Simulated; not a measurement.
# P₂H₂ (triplet): one geometry, many settings at a displaced geometry (v1)

Aim: run P₂H₂ (triplet) at one geometry under a spread of methods and options, and see what each costs and gives.

Computed with an electronic-structure code, Gaussian basis. Level: the settings change from run to run.

30 further runs of the same task are left out: 9 that didn't finish, 21 set aside as unsound or not needed.

## 1. The geometry

The geometry is a PBE0/def2-TZVP stationary point (not a proven minimum) with its atoms shifted at random (size 0.040 Å).

4 atoms, charge 0, spin multiplicity 3.

Atoms are counted from 1 here; the program's logs count them from 0.

Bond lengths: P1–P2 2.169 Å, P1–H3 1.485 Å, P2–H4 1.395 Å. Angles: P2–P1–H3 93.2°, P1–P2–H4 96.2°.

## 2. MP2 on ROHF/6-31++G**

in.yaml

```yaml
crystal:
  periodic: [false, false, false]
  atoms:
    - {symbol: P, position_ang: [-0.030812, -0.066102, 1.083668]}
    - {symbol: P, position_ang: [-0.031646, 0.064851, -1.081569]}
    - {symbol: H, position_ang: [1.011028, 0.981706, 1.229023]}
    - {symbol: H, position_ang: [0.908267, -0.943278, -1.293502]}
basis:
  gaussian: {orbitals: "6-31++G**"}
magnetization: {spin_polarized: false, initial_magnetization: 2}
correlation: {method: mp2, electrons: outside_noble_gas}
```

Command:

```console
dft run in.yaml --threads 1 --pin off --events-out ev --progress --plain --max-ram 2393MiB
```

What it wrote:

```text
Functional definition: HF
  name "HF"
  cite "Fock, Z. Phys. 61, 126 (1930) doi:10.1007/BF01340294"
  parent pbe
  exchange = exact_x
  correlation = 0
506 factors; integrals over basis functions are off by at most 1.0e-3 eV
mean field evaluation 1: about -18572.1076 eV, gradient 9.2e0 eV
mean field evaluation 2: about -18572.1423 eV, gradient 9.2e0 eV
mean field evaluation 4: about -18573.2304 eV, gradient 9.8e-1 eV
mean field evaluation 8: about -18573.2400 eV, gradient 1.2e-1 eV
mean field -18573.24046500 eV, -682.5539976944 hartree, gradient 5.2e-6 eV, S^2 2.000000; 0 other end points of the search recorded, 0 dependent functions left out
mean field evaluation 16: about -18573.1375 eV, gradient 3.3e0 eV
10 core orbitals not correlated: weight in the atoms' cores, before any rotation towards them, 1.000 or more for the frozen orbitals, at most 0.000 for the correlated occupied ones
reference -18573.24046500 eV, -682.5539976944 hartree; 7, 5 occupied and 41, 43 virtual orbitals, 506 factors
second order -5.15661250 eV of doubles, -0.12789220 eV of singles
Total energy: -18578.52496970 eV, -682.7481996599 hartree
```

It took 0.63 s on 1 thread of Arm Neoverse V1, shared host.

## 3. MP2 on UHF/def2-mTZVP

in.yaml: that of step 2 with these lines changed.

```diff
@@ -8,4 +8,5 @@
 basis:
-  gaussian: {orbitals: "6-31++G**"}
-magnetization: {spin_polarized: false, initial_magnetization: 2}
-correlation: {method: mp2, electrons: outside_noble_gas}
+  gaussian: {orbitals: def2-mTZVP, fitting: {mean_field: def2-universal-jkfit}}
+magnetization: {spin_polarized: true, initial_magnetization: 2}
+correlation: {method: mp2, electrons: all}
+scf: {lower_state_search: off}
```

The command is unchanged.

What it wrote:

```text
Functional definition: HF
  name "HF"
  cite "Fock, Z. Phys. 61, 126 (1930) doi:10.1007/BF01340294"
  parent pbe
  exchange = exact_x
  correlation = 0
these checks for a lower state are left out or cut short: stability, starts, cluster_reference, orbital_swaps, neighbouring_geometries, increment
292 factors; integrals over basis functions are off by at most 7.9e-1 eV
mean field evaluation 1: about -18573.1029 eV, gradient 8.1e0 eV
mean field evaluation 2: about -18574.0378 eV, gradient 3.3e0 eV
mean field evaluation 4: about -18574.3181 eV, gradient 5.8e-1 eV
mean field -18574.33260915 eV, -682.5941332515 hartree, gradient 4.1e-6 eV, S^2 2.023412; 0 other end points of the search recorded, 0 dependent functions left out
reference -18574.33260915 eV, -682.5941332515 hartree; 17, 15 occupied and 33, 35 virtual orbitals, 292 factors
second order -6.44045020 eV of doubles, -0.00000000 eV of singles
Total energy: -18580.77305935 eV, -682.8308154310 hartree
Checks for a lower state left out: stability, starts, cluster_reference, orbital_swaps, neighbouring_geometries, increment
```

Run time: 0.24 s. Hardware: 1 thread of Arm Neoverse V1, shared host.

From the report: ⟨S²⟩ of the determinant 2.023 (pure triplet: 2.00).

## 4. MP2 on ROHF/cc-pVDZ

in.yaml

```yaml
crystal:
  periodic: [false, false, false]
  atoms:
    - {symbol: P, position_ang: [-0.030812, -0.066102, 1.083668]}
    - {symbol: P, position_ang: [-0.031646, 0.064851, -1.081569]}
    - {symbol: H, position_ang: [1.011028, 0.981706, 1.229023]}
    - {symbol: H, position_ang: [0.908267, -0.943278, -1.293502]}
basis:
  gaussian: {orbitals: cc-pVDZ}
magnetization: {spin_polarized: false, initial_magnetization: 2}
correlation: {method: mp2, electrons: outside_noble_gas}
output: {forces: true}
```

Same command.

What it wrote, shortened:

```text
Functional definition: HF
  name "HF"
  cite "Fock, Z. Phys. 61, 126 (1930) doi:10.1007/BF01340294"
  parent pbe
[...]
474 factors; integrals over basis functions are off by at most 1.3e-3 eV
[...]
mean field -18574.23431191 eV, -682.5905208947 hartree, gradient 9.4e-6 eV, S^2 2.000000; 0 other end points of the search recorded, 0 dependent functions left out
[...]
10 core orbitals not correlated: weight in the atoms' cores, before any rotation towards them, 1.000 or more for the frozen orbitals, at most 0.000 for the correlated occupied ones
reference -18574.23431191 eV, -682.5905208947 hartree; 7, 5 occupied and 29, 31 virtual orbitals, 474 factors
second order -5.54032171 eV of doubles, -0.13283106 eV of singles
[...]
Total energy: -18579.90746468 eV, -682.7990054135 hartree
Atom 0 at    -0.030812    -0.066102     1.083668 Å, force     0.730973     0.705420     0.549958 eV/Å
Atom 1 at    -0.031646     0.064851    -1.081569 Å, force    -0.634839     0.609372    -0.431415 eV/Å
Atom 2 at     1.011028     0.981706     1.229023 Å, force    -0.680569    -0.717109    -0.026163 eV/Å
Atom 3 at     0.908267    -0.943278    -1.293502 Å, force     0.584435    -0.597684    -0.092380 eV/Å
Dipole moment:     0.178940    -0.023241    -0.005120 e Å
```

Run time: 1 s. Hardware: 1 thread of Arm Neoverse V1, shared host.

## 5. NEVPT4(SD)(6,4)/6-31G

in.yaml: that of step 4 with these lines changed.

```diff
@@ -8,5 +8,4 @@
 basis:
-  gaussian: {orbitals: cc-pVDZ}
+  gaussian: {orbitals: 6-31G, point_charges: [{charge: 0.50, position_ang: [6.004, 0.522, 0.579]}]}
 magnetization: {spin_polarized: false, initial_magnetization: 2}
-correlation: {method: mp2, electrons: outside_noble_gas}
-output: {forces: true}
+correlation: {method: fic_nevpt4_sd, electrons: outside_noble_gas, active_space: {window: {electrons: 6, orbitals: 4}, states: [{multiplicity: 3, weights: [1, 0.5]}], root: 1}}
```

Launched as before.

What it wrote:

```text
Functional definition: HF
  name "HF"
  cite "Fock, Z. Phys. 61, 126 (1930) doi:10.1007/BF01340294"
  parent pbe
  exchange = exact_x
  correlation = 0
620 factors; integrals over basis functions are off by at most 4.6e-8 eV
mean field evaluation 1: about -18570.2933 eV, gradient 8.4e0 eV
mean field evaluation 2: about -18570.2978 eV, gradient 8.4e0 eV
mean field evaluation 4: about -18571.0991 eV, gradient 5.7e-1 eV
mean field evaluation 8: about -18571.1045 eV, gradient 1.8e-2 eV
mean field -18571.10450210 eV, -682.4755025055 hartree, gradient 2.3e-6 eV, S^2 2.000000; 0 other end points of the search recorded, 0 dependent functions left out
reference -18571.10450210 eV, -682.4755025055 hartree; 17, 15 occupied and 13, 15 virtual orbitals, 620 factors
state -18571.10109995 eV, -682.4753774787 hartree
state -18568.78877971 eV, -682.3904012773 hartree
state -18571.10109995 eV, -682.4753774787 hartree; corrected -18574.15771577 eV, -682.5877060382 hartree
state -18568.78877971 eV, -682.3904012773 hartree; corrected -18571.91003851 eV, -682.5051054225 hartree
Total energy: -18571.91003851 eV, -682.5051054225 hartree
```

Run time: 1.4 s. Hardware: 1 thread of Arm Neoverse V1, shared host.

From the report: 16 determinants; active occupations (of the averaged states) 1.97, 1.69, 1.31, 1.03.

## 6. BCCD(T) on ROHF/cc-pVDZ

in.yaml

```yaml
crystal:
  periodic: [false, false, false]
  atoms:
    - {symbol: P, position_ang: [-0.030812, -0.066102, 1.083668]}
    - {symbol: P, position_ang: [-0.031646, 0.064851, -1.081569]}
    - {symbol: H, position_ang: [1.011028, 0.981706, 1.229023]}
    - {symbol: H, position_ang: [0.908267, -0.943278, -1.293502]}
basis:
  gaussian: {orbitals: cc-pVDZ, fitting: {mean_field: def2-universal-jkfit}}
magnetization: {spin_polarized: false, initial_magnetization: 2}
correlation: {method: bccd_t, electrons: valence}
accuracy: high
```

Launched as before.

What it wrote, shortened:

```text
Functional definition: HF
  name "HF"
  cite "Fock, Z. Phys. 61, 126 (1930) doi:10.1007/BF01340294"
  parent pbe
[...]
292 factors; integrals over basis functions are off by at most 4.3e-1 eV
[...]
mean field -18574.23325138 eV, -682.5904819207 hartree, gradient 2.4e-8 eV, S^2 2.000000; 2 other end points of the search recorded, 0 dependent functions left out
[...]
determinant -18574.23325138 eV, -682.5904819207 hartree, with singles and doubles -18580.96153159 eV, -682.8377416579 hartree
determinant -18571.65667311 eV, -682.4957944157 hartree, with singles and doubles -18578.48251846 eV, -682.7466396057 hartree
determinant -18571.60189749 eV, -682.4937814490 hartree, with singles and doubles -18578.45084121 eV, -682.7454754882 hartree
10 core orbitals not correlated: weight in the atoms' cores, before any rotation towards them, 1.000 or more for the frozen orbitals, at most 0.000 for the correlated occupied ones
reference -18574.23325138 eV, -682.5904819207 hartree; 7, 5 occupied and 29, 31 virtual orbitals, 292 factors
second order -5.53496889 eV of doubles, -0.13284025 eV of singles
cycle   1  -6.72447127 eV  change    3.8e-3 eV  update   5.1e-3
[...]
cycle  25  -6.72125740 eV  change   3.1e-10 eV  update   1.3e-9
perturbative correction -0.21766200 eV, -0.0079989309 hartree
Total energy: -18581.17217077 eV, -682.8454825050 hartree
```

It took 2.9 s on 1 thread of Arm Neoverse V1, shared host.

From the report: correlation -6.9389 eV; largest double amplitude 0.04.

## 7. CISD/def2-mTZVP

in.yaml: that of step 6 with these lines changed.

```diff
@@ -8,5 +8,5 @@
 basis:
-  gaussian: {orbitals: cc-pVDZ, fitting: {mean_field: def2-universal-jkfit}}
+  gaussian: {orbitals: def2-mTZVP}
 magnetization: {spin_polarized: false, initial_magnetization: 2}
-correlation: {method: bccd_t, electrons: valence}
-accuracy: high
+correlation: {active_space: {ras: {orbitals: [5, 2, 33], electrons: 12, max_holes: 2, max_particles: 2}, fixed_orbitals: true}}
+scf: {lower_state_search: full}
```

Same command.

What it wrote:

```text
Functional definition: HF
  name "HF"
  cite "Fock, Z. Phys. 61, 126 (1930) doi:10.1007/BF01340294"
  parent pbe
  exchange = exact_x
  correlation = 0
420 factors; integrals over basis functions are off by at most 1.1e-3 eV
mean field evaluation 1: about -18573.0456 eV, gradient 9.5e0 eV
mean field evaluation 2: about -18573.0500 eV, gradient 9.5e0 eV
mean field evaluation 4: about -18574.1147 eV, gradient 1.0e0 eV
mean field evaluation 8: about -18574.1253 eV, gradient 1.3e-3 eV
mean field evaluation 16: about -18540.7226 eV, gradient 4.4e1 eV
mean field evaluation 32: about -18573.7036 eV, gradient 5.2e0 eV
mean field evaluation 64: about -18574.1253 eV, gradient 1.6e-6 eV
mean field -18574.12531509 eV, -682.5865153352 hartree, gradient 1.2e-6 eV, S^2 2.000000; 5 other end points of the search recorded, 0 dependent functions left out
reference -18574.12531509 eV, -682.5865153352 hartree; 17, 15 occupied and 33, 35 virtual orbitals, 420 factors
state -18579.67861639 eV, -682.7905953937 hartree
Total energy: -18579.67861639 eV, -682.7905953937 hartree
```

Wall time 3.8 s (1 thread of Arm Neoverse V1, shared host).

From the report: 239,200 determinants.

## 8. MP2 on UHF/cc-pVDZ

in.yaml

```yaml
crystal:
  periodic: [false, false, false]
  atoms:
    - {symbol: P, position_ang: [-0.030812, -0.066102, 1.083668]}
    - {symbol: P, position_ang: [-0.031646, 0.064851, -1.081569]}
    - {symbol: H, position_ang: [1.011028, 0.981706, 1.229023]}
    - {symbol: H, position_ang: [0.908267, -0.943278, -1.293502]}
basis:
  gaussian: {orbitals: cc-pVDZ}
magnetization: {spin_polarized: true, initial_magnetization: 2}
correlation: {method: mp2, electrons: valence}
accuracy: high
scf: {lower_state_search: off}
```

The command is unchanged.

What it wrote, shortened:

```text
Functional definition: HF
  name "HF"
  cite "Fock, Z. Phys. 61, 126 (1930) doi:10.1007/BF01340294"
  parent pbe
[...]
992 factors; integrals over basis functions are off by at most 3.9e-9 eV
[...]
mean field -18574.45866143 eV, -682.5987655872 hartree, gradient 5.0e-8 eV, S^2 2.026323; 0 other end points of the search recorded, 0 dependent functions left out
10 core orbitals not correlated: weight in the atoms' cores, before any rotation towards them, 1.000 or more for the frozen orbitals, at most 0.000 for the correlated occupied ones
reference -18574.45866143 eV, -682.5987655872 hartree; 7, 5 occupied and 29, 31 virtual orbitals, 992 factors
second order -5.40359365 eV of doubles, -0.00000000 eV of singles
Total energy: -18579.86225508 eV, -682.7973439912 hartree
Checks for a lower state left out: stability, starts, cluster_reference, orbital_swaps, neighbouring_geometries, increment
```

Wall time 0.75 s (1 thread of Arm Neoverse V1, shared host).

From the report: ⟨S²⟩ of the determinant 2.026 (pure triplet: 2.00).

## 9. CCSD(T) on UHF/def2-SVPD

in.yaml: that of step 8 with these lines changed.

```diff
@@ -8,6 +8,5 @@
 basis:
-  gaussian: {orbitals: cc-pVDZ}
+  gaussian: {orbitals: def2-SVPD}
 magnetization: {spin_polarized: true, initial_magnetization: 2}
-correlation: {method: mp2, electrons: valence}
+correlation: {method: ccsd_t, electrons: outside_noble_gas, diis_vectors: 1}
 accuracy: high
-scf: {lower_state_search: off}
```

The command is unchanged.

What it wrote, shortened:

```text
Functional definition: HF
  name "HF"
  cite "Fock, Z. Phys. 61, 126 (1930) doi:10.1007/BF01340294"
  parent pbe
[...]
1186 factors; integrals over basis functions are off by at most 3.5e-9 eV
[...]
mean field -18568.68124367 eV, -682.3864494006 hartree, gradient 6.1e-8 eV, S^2 2.033133; 1 other end points of the search recorded, 0 dependent functions left out
determinant -18568.68124367 eV, -682.3864494006 hartree, with singles and doubles -18575.50199724 eV, -682.6371074712 hartree
determinant -18565.87952816 eV, -682.2834882549 hartree, with singles and doubles -18573.02622632 eV, -682.5461245678 hartree
10 core orbitals not correlated: weight in the atoms' cores, before any rotation towards them, 1.000 or more for the frozen orbitals, at most 0.000 for the correlated occupied ones
reference -18568.68124367 eV, -682.3864494006 hartree; 7, 5 occupied and 47, 49 virtual orbitals, 1186 factors
second order -5.67956949 eV of doubles, -0.00000000 eV of singles
cycle   1  -6.80800611 eV  change   -1.8e-1 eV  update   2.1e-2
[...]
cycle  36  -6.82346408 eV  change  -8.4e-10 eV  update  7.7e-10
perturbative correction -0.25714068 eV, -0.0094497458 hartree
Total energy: -18575.76184843 eV, -682.6466568263 hartree
```

It took 14 s on 1 thread of Arm Neoverse V1, shared host; peak memory 0.32 GiB.

From the report: ⟨S²⟩ of the determinant 2.033 (pure triplet: 2.00); correlation -7.0806 eV; T1 0.024; largest double amplitude 0.03.

## 10. CCSD on ROHF/STO-3G

in.yaml

```yaml
crystal:
  periodic: [false, false, false]
  atoms:
    - {symbol: P, position_ang: [-0.030812, -0.066102, 1.083668]}
    - {symbol: P, position_ang: [-0.031646, 0.064851, -1.081569]}
    - {symbol: H, position_ang: [1.011028, 0.981706, 1.229023]}
    - {symbol: H, position_ang: [0.908267, -0.943278, -1.293502]}
basis:
  gaussian: {orbitals: STO-3G}
magnetization: {spin_polarized: false, initial_magnetization: 2}
correlation: {method: ccsd, electrons: all}
scf: {omitted_lower_state_checks: [cluster_reference]}
```

The command is unchanged.

What it wrote, shortened:

```text
Functional definition: HF
  name "HF"
  cite "Fock, Z. Phys. 61, 126 (1930) doi:10.1007/BF01340294"
  parent pbe
[...]
216 factors; integrals over basis functions are off by at most 1.8e-5 eV
[...]
mean field -18365.67697351 eV, -674.9261800734 hartree, gradient 3.1e-6 eV, S^2 2.000000; 0 other end points of the search recorded, 0 dependent functions left out
reference -18365.67697351 eV, -674.9261800734 hartree; 17, 15 occupied and 3, 5 virtual orbitals, 216 factors
second order -1.37763162 eV of doubles, -0.02708322 eV of singles
cycle   1  -1.80106548 eV  change   -4.0e-1 eV  update   6.0e-2
[...]
cycle  10  -2.06127381 eV  change   -8.5e-6 eV  update   1.5e-5
Total energy: -18367.73824732 eV, -675.0019304887 hartree
Checks for a lower state left out: cluster_reference
```

It took 0.27 s on 1 thread of Arm Neoverse V1, shared host.

From the report: correlation -2.0613 eV; T1 0.008; largest double amplitude 0.07.

## 11. All runs side by side

Where basis and cores are those of an earlier UCCSDT(Q)/cc-pVDZ run (-18581.2216 eV), and the state is the same kind, the miss against it is given.

```tsv
level	correlated	functions	energy (eV)	from UCCSDT(Q) (meV)	time
MP2 on ROHF/6-31++G**	outside noble gas	58	-18578.5250		0.63 s
MP2 on UHF/def2-mTZVP	all	50	-18580.7731		0.24 s
MP2 on ROHF/cc-pVDZ	outside noble gas	46	-18579.9075	1314.1	1 s
NEVPT4(SD)(6,4)/6-31G (excited root 1 of an average, beside a point charge)	outside noble gas	30	-18571.9100		1.4 s
BCCD(T) on ROHF/cc-pVDZ	valence	46	-18581.1722	49.4	2.9 s
CISD/def2-mTZVP	valence	50	-18579.6786		3.8 s
MP2 on UHF/cc-pVDZ	valence	46	-18579.8623	1359.4	0.75 s
CCSD(T) on UHF/def2-SVPD	outside noble gas	64	-18575.7618		14 s
CCSD on ROHF/STO-3G	all	20	-18367.7382		0.27 s
```

## 12. Results

| quantity | value |
| --- | --- |
| runs | 9 |
| quickest | MP2 on UHF/def2-mTZVP, 0.24 s |
| slowest | CCSD(T) on UHF/def2-SVPD, 14 s |

**Reading.** Total energies in different bases, with other cores or another treatment of relativity can't be set against each other. CCSD(T) on UHF/def2-SVPD took 58 times as long as MP2 on UHF/def2-mTZVP; the jobs differ in more than the method. Among the correlated runs with a miss given, it spans +49 to +1359 meV.
